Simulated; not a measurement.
# MgF− (triplet): PBE, r2SCAN, PBE0, B3LYP, CAM-B3LYP, wB97M-V over vertical spin and charge gaps, aug-cc-pVDZ

Aim: run MgF− (triplet) with these functionals over vertical spin and charge gaps, and hold them against the top wave-function level at the same points.

Program: an electronic-structure code, Gaussian basis. Level of theory: aug-cc-pVDZ, all electrons in the functionals. These are calculated values, not measurements.

The runs, in order: PBE, r2SCAN, PBE0, B3LYP, CAM-B3LYP, wB97M-V, at charge -1, triplet; charge -1, singlet; charge -1, quintet; charge 0, doublet; charge 0, quartet (not every functional at every point).

24 further runs of the same task are left out: 12 for a known fault of the program, 2 that didn't finish, 10 set aside as unsound or not needed.

## Step 1: What is computed

The geometry is a PBE0/def2-TZVPD stationary point (not a proven minimum).

2 atoms, charge -1, spin multiplicity 3.

Atoms are counted from 1 here; the program's logs count them from 0.

Bond lengths: F1–Mg2 1.804 Å.

Coordinates:

```xyz
2
FMg
F     0.0000    0.0000    0.0000
Mg    0.0000    0.0000    1.8040
```

No dispersion term is added; wB97M-V holds VV10 nonlocal correlation. B3LYP takes the VWN-RPA correlation.

The geometry shown and the zero of energy belong to the point charge -1, triplet. The yardstick, UCCSDT(Q), and other wave-function levels (R restricted, U unrestricted, valence and pair active spaces) come from earlier runs.

## Step 2: PBE, charge -1, triplet

Input file in.yaml:

```yaml
crystal:
  periodic: [false, false, false]
  atoms:
    - {symbol: F, position_ang: [0.000000, 0.000000, 0.000000]}
    - {symbol: Mg, position_ang: [0.000000, 0.000000, 1.804000]}
basis:
  gaussian: {orbitals: aug-cc-pVDZ}
total_charge: -1
magnetization: {spin_polarized: true, initial_magnetization: 2}
hamiltonian: {xc: {name: PBE}}
output: {orbitals: {seedname: orbitals}}
```

Started as:

```console
> dft run in.yaml --threads 1 --pin off --events-out ev --progress --plain --max-ram 2393MiB
```

The log of the run, cut to the lines that bear on the results:

```text
Functional definition: PBE
  name "PBE"
  cite "Perdew, Burke & Ernzerhof, Phys. Rev. Lett. 77, 3865 (1996) doi:10.1103/PhysRevLett.77.3865"
  parent pbe
[...]
507 factors; their error is unknown
[...]
mean field -8156.74095156 eV, -299.7547011324 hartree, gradient 3.5e-6 eV, S^2 2.000327; 11 other end points of the search recorded, 0 dependent functions left out
reference -8156.74099082 eV, -299.7547025748 hartree; 12, 10 occupied and 38, 40 virtual orbitals, 507 factors
Total energy: -8156.74099082 eV, -299.7547025748 hartree
```

Run time: 5.5 s. Hardware: 1 thread of Arm Neoverse V2, shared host.

From the report: ⟨S²⟩ of the determinant 2.000 (pure triplet: 2.00).

## Step 3: PBE, charge -1, singlet

in.yaml, as its differences from that of step 2:

```diff
@@ -8,3 +8,3 @@
 total_charge: -1
-magnetization: {spin_polarized: true, initial_magnetization: 2}
+magnetization: {spin_polarized: true, initial_magnetization: 0}
 hamiltonian: {xc: {name: PBE}}
```

Launched as before.

The log of the run, cut to the lines that bear on the results:

```text
Functional definition: PBE
  name "PBE"
  cite "Perdew, Burke & Ernzerhof, Phys. Rev. Lett. 77, 3865 (1996) doi:10.1103/PhysRevLett.77.3865"
  parent pbe
[...]
507 factors; their error is unknown
[...]
mean field -8158.08984385 eV, -299.8042720095 hartree, gradient 4.3e-5 eV, S^2 0.000000; 1 other end points of the search recorded, 0 dependent functions left out
reference -8158.08987853 eV, -299.8042732839 hartree; 11, 11 occupied and 39, 39 virtual orbitals, 507 factors
Total energy: -8158.08987853 eV, -299.8042732839 hartree
```

Wall time 1.4 s (1 thread of Arm Neoverse V2, shared host).

From the report: ⟨S²⟩ of the determinant 0.000 (pure singlet: 0.00).

From charge -1, triplet: -130.1 kJ/mol.

## Step 4: PBE, charge -1, quintet

in.yaml, as its differences from that of step 3:

```diff
@@ -8,3 +8,3 @@
 total_charge: -1
-magnetization: {spin_polarized: true, initial_magnetization: 0}
+magnetization: {spin_polarized: true, initial_magnetization: 4}
 hamiltonian: {xc: {name: PBE}}
```

Launched as before.

The log of the run, cut to the lines that bear on the results:

```text
Functional definition: PBE
  name "PBE"
  cite "Perdew, Burke & Ernzerhof, Phys. Rev. Lett. 77, 3865 (1996) doi:10.1103/PhysRevLett.77.3865"
  parent pbe
[...]
507 factors; their error is unknown
[...]
mean field -8148.94871441 eV, -299.4683416986 hartree, gradient 4.6e-6 eV, S^2 6.001094; 9 other end points of the search recorded, 0 dependent functions left out
reference -8148.94874989 eV, -299.4683430024 hartree; 13, 9 occupied and 37, 41 virtual orbitals, 507 factors
Total energy: -8148.94874989 eV, -299.4683430024 hartree
```

Run time: 12 s. Hardware: 1 thread of Arm Neoverse V2, shared host.

From the report: ⟨S²⟩ of the determinant 6.001 (pure quintet: 6.00).

From charge -1, triplet: +751.8 kJ/mol.

## Step 5: PBE, charge 0, doublet

in.yaml, as its differences from that of step 4:

```diff
@@ -7,4 +7,3 @@
   gaussian: {orbitals: aug-cc-pVDZ}
-total_charge: -1
-magnetization: {spin_polarized: true, initial_magnetization: 4}
+magnetization: {spin_polarized: true, initial_magnetization: 1}
 hamiltonian: {xc: {name: PBE}}
```

Same command.

The log of the run, cut to the lines that bear on the results:

```text
Functional definition: PBE
  name "PBE"
  cite "Perdew, Burke & Ernzerhof, Phys. Rev. Lett. 77, 3865 (1996) doi:10.1103/PhysRevLett.77.3865"
  parent pbe
[...]
507 factors; their error is unknown
[...]
mean field -8156.71360204 eV, -299.7536960560 hartree, gradient 5.9e-6 eV, S^2 0.750352; 0 other end points of the search recorded, 0 dependent functions left out
reference -8156.71364495 eV, -299.7536976327 hartree; 11, 10 occupied and 39, 40 virtual orbitals, 507 factors
Total energy: -8156.71364495 eV, -299.7536976327 hartree
```

Run time: 1 s. Hardware: 1 thread of Arm Neoverse V2, shared host.

From the report: ⟨S²⟩ of the determinant 0.750 (pure doublet: 0.75).

From charge -1, triplet: +2.6 kJ/mol.

## Step 6: PBE, charge 0, quartet

in.yaml, as its differences from that of step 5:

```diff
@@ -7,3 +7,3 @@
   gaussian: {orbitals: aug-cc-pVDZ}
-magnetization: {spin_polarized: true, initial_magnetization: 1}
+magnetization: {spin_polarized: true, initial_magnetization: 3}
 hamiltonian: {xc: {name: PBE}}
```

Launched as before.

The log of the run, cut to the lines that bear on the results:

```text
Functional definition: PBE
  name "PBE"
  cite "Perdew, Burke & Ernzerhof, Phys. Rev. Lett. 77, 3865 (1996) doi:10.1103/PhysRevLett.77.3865"
  parent pbe
[...]
507 factors; their error is unknown
[...]
mean field -8148.62990286 eV, -299.4566255905 hartree, gradient 1.7e-6 eV, S^2 3.751106; 14 other end points of the search recorded, 0 dependent functions left out
reference -8148.62997814 eV, -299.4566283568 hartree; 12, 9 occupied and 38, 41 virtual orbitals, 507 factors
Total energy: -8148.62997814 eV, -299.4566283568 hartree
```

It took 8 s on 1 thread of Arm Neoverse V2, shared host.

From the report: ⟨S²⟩ of the determinant 3.751 (pure quartet: 3.75).

From charge -1, triplet: +782.6 kJ/mol.

## Step 7: r2SCAN, charge -1, triplet

Input file in.yaml:

```yaml
crystal:
  periodic: [false, false, false]
  atoms:
    - {symbol: F, position_ang: [0.000000, 0.000000, 0.000000]}
    - {symbol: Mg, position_ang: [0.000000, 0.000000, 1.804000]}
basis:
  gaussian: {orbitals: aug-cc-pVDZ}
total_charge: -1
magnetization: {spin_polarized: true, initial_magnetization: 2}
hamiltonian: {xc: {name: r2SCAN}}
output: {forces: true}
```

Same command.

The log of the run, cut to the lines that bear on the results:

```text
Functional definition: r2SCAN
  name "r2SCAN"
  cite "Furness, Kaplan, Ning, Perdew & Sun, J. Phys. Chem. Lett. 11, 8208 (2020) doi:10.1021/acs.jpclett.0c02405"
  cite "Furness, Kaplan, Ning, Perdew & Sun, J. Phys. Chem. Lett. 11, 9248 (2020) doi:10.1021/acs.jpclett.0c03077"
  parent r2scan
[...]
507 factors; their error is unknown
[...]
mean field -8160.83900061 eV, -299.9053016570 hartree, gradient 2.1e-5 eV, S^2 2.000590; 11 other end points of the search recorded, 0 dependent functions left out
[...]
reference -8160.83915061 eV, -299.9053071696 hartree; 12, 10 occupied and 38, 40 virtual orbitals, 507 factors
Total energy: -8160.83915061 eV, -299.9053071696 hartree
Atom 0 at     0.000000     0.000000     0.000000 Å, force     0.000000    -0.000000     0.049036 eV/Å
Atom 1 at     0.000000     0.000000     1.804000 Å, force    -0.000000     0.000000    -0.049036 eV/Å
Dipole moment:    -0.000000    -0.000000    -0.315585 e Å
```

It took 17 s on 1 thread of Arm Neoverse V2, shared host.

From the report: ⟨S²⟩ of the determinant 2.001 (pure triplet: 2.00).

## Step 8: r2SCAN, charge -1, singlet

in.yaml, as its differences from that of step 7:

```diff
@@ -8,4 +8,3 @@
 total_charge: -1
-magnetization: {spin_polarized: true, initial_magnetization: 2}
+magnetization: {spin_polarized: true, initial_magnetization: 0}
 hamiltonian: {xc: {name: r2SCAN}}
-output: {forces: true}
```

Same command.

The log of the run, cut to the lines that bear on the results:

```text
Functional definition: r2SCAN
  name "r2SCAN"
  cite "Furness, Kaplan, Ning, Perdew & Sun, J. Phys. Chem. Lett. 11, 8208 (2020) doi:10.1021/acs.jpclett.0c02405"
  cite "Furness, Kaplan, Ning, Perdew & Sun, J. Phys. Chem. Lett. 11, 9248 (2020) doi:10.1021/acs.jpclett.0c03077"
  parent r2scan
[...]
507 factors; their error is unknown
[...]
mean field -8162.06678259 eV, -299.9504218125 hartree, gradient 2.6e-6 eV, S^2 0.000000; 3 other end points of the search recorded, 0 dependent functions left out
reference -8162.06690445 eV, -299.9504262910 hartree; 11, 11 occupied and 39, 39 virtual orbitals, 507 factors
Total energy: -8162.06690445 eV, -299.9504262910 hartree
```

Run time: 2.9 s. Hardware: 1 thread of Arm Neoverse V2, shared host.

From the report: ⟨S²⟩ of the determinant 0.000 (pure singlet: 0.00).

From charge -1, triplet: -118.5 kJ/mol.

## Step 9: r2SCAN, charge -1, quintet

in.yaml, as its differences from that of step 8:

```diff
@@ -8,3 +8,4 @@
 total_charge: -1
-magnetization: {spin_polarized: true, initial_magnetization: 0}
+magnetization: {spin_polarized: true, initial_magnetization: 4}
 hamiltonian: {xc: {name: r2SCAN}}
+output: {forces: true}
```

Launched as before.

The log of the run, cut to the lines that bear on the results:

```text
Functional definition: r2SCAN
  name "r2SCAN"
  cite "Furness, Kaplan, Ning, Perdew & Sun, J. Phys. Chem. Lett. 11, 8208 (2020) doi:10.1021/acs.jpclett.0c02405"
  cite "Furness, Kaplan, Ning, Perdew & Sun, J. Phys. Chem. Lett. 11, 9248 (2020) doi:10.1021/acs.jpclett.0c03077"
  parent r2scan
[...]
507 factors; their error is unknown
[...]
mean field -8153.29882545 eV, -299.6282053307 hartree, gradient 3.1e-6 eV, S^2 6.002256; 14 other end points of the search recorded, 0 dependent functions left out
[...]
reference -8153.29896635 eV, -299.6282105090 hartree; 13, 9 occupied and 37, 41 virtual orbitals, 507 factors
Total energy: -8153.29896635 eV, -299.6282105090 hartree
Atom 0 at     0.000000     0.000000     0.000000 Å, force    -0.000000     0.000000    -3.969152 eV/Å
Atom 1 at     0.000000     0.000000     1.804000 Å, force     0.000000    -0.000000     3.969152 eV/Å
Dipole moment:    -0.000000    -0.000000    -1.181371 e Å
```

Run time: 30 s. Hardware: 1 thread of Arm Neoverse V2, shared host.

From the report: ⟨S²⟩ of the determinant 6.002 (pure quintet: 6.00).

From charge -1, triplet: +727.5 kJ/mol.

## Step 10: r2SCAN, charge 0, doublet

in.yaml, as its differences from that of step 9:

```diff
@@ -7,4 +7,3 @@
   gaussian: {orbitals: aug-cc-pVDZ}
-total_charge: -1
-magnetization: {spin_polarized: true, initial_magnetization: 4}
+magnetization: {spin_polarized: true, initial_magnetization: 1}
 hamiltonian: {xc: {name: r2SCAN}}
```

The command is unchanged.

The log of the run, cut to the lines that bear on the results:

```text
Functional definition: r2SCAN
  name "r2SCAN"
  cite "Furness, Kaplan, Ning, Perdew & Sun, J. Phys. Chem. Lett. 11, 8208 (2020) doi:10.1021/acs.jpclett.0c02405"
  cite "Furness, Kaplan, Ning, Perdew & Sun, J. Phys. Chem. Lett. 11, 9248 (2020) doi:10.1021/acs.jpclett.0c03077"
  parent r2scan
[...]
507 factors; their error is unknown
[...]
mean field -8160.84161589 eV, -299.9053977669 hartree, gradient 1.4e-5 eV, S^2 0.750660; 0 other end points of the search recorded, 0 dependent functions left out
[...]
reference -8160.84163112 eV, -299.9053983264 hartree; 11, 10 occupied and 39, 40 virtual orbitals, 507 factors
Total energy: -8160.84163112 eV, -299.9053983264 hartree
Atom 0 at     0.000000     0.000000     0.000000 Å, force     0.000000    -0.000000     0.539895 eV/Å
Atom 1 at     0.000000     0.000000     1.804000 Å, force    -0.000000     0.000000    -0.539895 eV/Å
Dipole moment:    -0.000000    -0.000000     0.713183 e Å
```

Wall time 2.8 s (1 thread of Arm Neoverse V2, shared host).

From the report: ⟨S²⟩ of the determinant 0.751 (pure doublet: 0.75).

From charge -1, triplet: -0.2 kJ/mol.

## Step 11: r2SCAN, charge 0, quartet

in.yaml, as its differences from that of step 10:

```diff
@@ -7,3 +7,3 @@
   gaussian: {orbitals: aug-cc-pVDZ}
-magnetization: {spin_polarized: true, initial_magnetization: 1}
+magnetization: {spin_polarized: true, initial_magnetization: 3}
 hamiltonian: {xc: {name: r2SCAN}}
```

Same command.

The log of the run, cut to the lines that bear on the results:

```text
Functional definition: r2SCAN
  name "r2SCAN"
  cite "Furness, Kaplan, Ning, Perdew & Sun, J. Phys. Chem. Lett. 11, 8208 (2020) doi:10.1021/acs.jpclett.0c02405"
  cite "Furness, Kaplan, Ning, Perdew & Sun, J. Phys. Chem. Lett. 11, 9248 (2020) doi:10.1021/acs.jpclett.0c03077"
  parent r2scan
[...]
507 factors; their error is unknown
[...]
mean field -8152.96699836 eV, -299.6160109103 hartree, gradient 2.1e-6 eV, S^2 3.752188; 9 other end points of the search recorded, 0 dependent functions left out
[...]
reference -8152.96704005 eV, -299.6160124423 hartree; 12, 9 occupied and 38, 41 virtual orbitals, 507 factors
Total energy: -8152.96704005 eV, -299.6160124423 hartree
Atom 0 at     0.000000     0.000000     0.000000 Å, force    -0.000000     0.000000    -3.910967 eV/Å
Atom 1 at     0.000000     0.000000     1.804000 Å, force     0.000000    -0.000000     3.910967 eV/Å
Dipole moment:    -0.000000    -0.000000    -0.429831 e Å
```

Run time: 20 s. Hardware: 1 thread of Arm Neoverse V2, shared host.

From the report: ⟨S²⟩ of the determinant 3.752 (pure quartet: 3.75).

From charge -1, triplet: +759.5 kJ/mol.

## Step 12: PBE0, charge -1, triplet

Input file in.yaml:

```yaml
crystal:
  periodic: [false, false, false]
  atoms:
    - {symbol: F, position_ang: [0.000000, 0.000000, 0.000000]}
    - {symbol: Mg, position_ang: [0.000000, 0.000000, 1.804000]}
basis:
  gaussian: {orbitals: aug-cc-pVDZ}
total_charge: -1
magnetization: {spin_polarized: true, initial_magnetization: 2}
hamiltonian: {xc: {name: PBE0}}
output: {forces: true, orbitals: {seedname: orbitals}}
```

Launched as before.

The log of the run, cut to the lines that bear on the results:

```text
Functional definition: PBE0
  name "PBE0"
  cite "Adamo & Barone, J. Chem. Phys. 110, 6158 (1999) doi:10.1063/1.478522"
  cite "Perdew, Burke & Ernzerhof, Phys. Rev. Lett. 77, 3865 (1996) doi:10.1103/PhysRevLett.77.3865"
  parent pbe
[...]
472 factors; integrals over basis functions are off by at most 6.1e-4 eV
[...]
mean field -8157.19628712 eV, -299.7714344055 hartree, gradient 1.9e-5 eV, S^2 2.000283; 11 other end points of the search recorded, 0 dependent functions left out
[...]
reference -8157.19631718 eV, -299.7714355102 hartree; 12, 10 occupied and 38, 40 virtual orbitals, 472 factors
Total energy: -8157.19631718 eV, -299.7714355102 hartree
Atom 0 at     0.000000     0.000000     0.000000 Å, force    -0.000000    -0.000000     0.083163 eV/Å
Atom 1 at     0.000000     0.000000     1.804000 Å, force     0.000000     0.000000    -0.083163 eV/Å
Dipole moment:    -0.000000    -0.000000    -0.321620 e Å
```

Wall time 9.5 s (1 thread of Arm Neoverse V2, shared host).

From the report: ⟨S²⟩ of the determinant 2.000 (pure triplet: 2.00).

## Step 13: PBE0, charge -1, singlet

in.yaml, as its differences from that of step 12:

```diff
@@ -8,4 +8,4 @@
 total_charge: -1
-magnetization: {spin_polarized: true, initial_magnetization: 2}
+magnetization: {spin_polarized: true, initial_magnetization: 0}
 hamiltonian: {xc: {name: PBE0}}
-output: {forces: true, orbitals: {seedname: orbitals}}
+output: {orbitals: {seedname: orbitals}}
```

The command is unchanged.

The log of the run, cut to the lines that bear on the results:

```text
Functional definition: PBE0
  name "PBE0"
  cite "Adamo & Barone, J. Chem. Phys. 110, 6158 (1999) doi:10.1063/1.478522"
  cite "Perdew, Burke & Ernzerhof, Phys. Rev. Lett. 77, 3865 (1996) doi:10.1103/PhysRevLett.77.3865"
  parent pbe
[...]
472 factors; integrals over basis functions are off by at most 6.1e-4 eV
[...]
mean field -8158.52622531 eV, -299.8203087325 hartree, gradient 5.2e-6 eV, S^2 0.000000; 1 other end points of the search recorded, 0 dependent functions left out
reference -8158.52625249 eV, -299.8203097315 hartree; 11, 11 occupied and 39, 39 virtual orbitals, 472 factors
Total energy: -8158.52625249 eV, -299.8203097315 hartree
```

Wall time 1.6 s (1 thread of Arm Neoverse V2, shared host).

From the report: ⟨S²⟩ of the determinant 0.000 (pure singlet: 0.00).

From charge -1, triplet: -128.3 kJ/mol.

(Continued in part 2 of 3.)
